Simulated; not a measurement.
Zinc-blende CuBr, treated with PBE-D3(BJ) (PAW).

Run with plane-wave cutoff 520 eV, 10×10×10 k mesh, Fermi–Dirac smearing 0.01 eV, no spin polarisation, scalar-relativistic PAW data made under PBE.

Pressure at four volumes; x = ln(V/22.262 Å³). One pressure is withheld.

```
V (Å³/atom)        x  P (GPa)
-----------  -------  -------
20.926       -0.0619     3.69
22.262        0.0000     0.00
23.153        0.0392    -1.81
23.598        0.0583        ?
```

**Question.** Pass a parabola P(x) through the three rows shown, estimate the bulk modulus and its pressure derivative near zero pressure, and predict the withheld pressure.

**Answer.** Slopes between the rows: (0.00 − (3.69))/(0.0000 − (-0.0619)) = -59.61 and (-1.81 − (0.00))/(0.0392 − (0.0000)) = -46.17 GPa. Their difference over the span 0.1011 is c = 13.44/0.1011 = 132.9 GPa, so P(x) = 3.69 + (-59.61)(x − (-0.0619)) + 132.9 (x − (-0.0619))(x − (0.0000)). At the middle row B = −dP/dx = −[-59.61 + 132.9 × 0.0619] = 51.4 GPa, and B′ = dB/dP = 2c/B = 5.2. At x = 0.0583 the parabola gives -2.54 GPa; the run gives -2.55 GPa. The Birch–Murnaghan fit to the energies at all volumes has B0 = 50.9 GPa and B′ = 5.2.

Measured, for comparison: bulk modulus 36.6 GPa (temperature not stated, not corrected to a static lattice; as tabulated in Gopakumar et al. (2017), arXiv:1612.07068). Computed (rounded) less measured: bulk modulus +39 %.
